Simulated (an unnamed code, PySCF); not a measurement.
For rock-salt LiF, Hartree–Fock in the unnamed code (PAW) gives:

* **lattice parameter a**: 3.994 Å
* **bulk modulus B0**: 77.7 GPa

Question: What does MP2 in PySCF (GTH pseudopotentials with an all-electron correction, Gaussian basis, Li 1s left out of the correlation) give for the same quantities?

Answer: 
- lattice constant a: 4.033 Å, uncertain by about 0.02 Å (increases by 1.0 %)
- bulk modulus: 67.7 GPa, uncertain by about 2.7 GPa (decreases by 13 %)

For comparison: lattice constant a 3.972 Å (measured, static lattice: zero-point anharmonic expansion removed, our sources range from 3.964 to 3.974; as tabulated in Mejia-Rodriguez and Trickey (2018), arXiv:1807.09216); bulk modulus 76.3 GPa (measured, 0 K value with the zero-point phonon effect removed; as tabulated in Mejia-Rodriguez and Trickey (2018), arXiv:1807.09216).

Changes are worked out from the printed values. They hold for MP2 without Li 1s correlation, which can itself shift the lattice constant noticeably, since 1s is the outermost filled shell of Li⁺.

Unless a cell is named, each level is at its own relaxed cell (Hartree–Fock 7.97, MP2 8.20 Å³/atom).

The unnamed code's density-functional and Hartree–Fock values are scalar-relativistic unless marked +SOC, with PAW data made under PBE.

The unnamed code is a first-principles code.
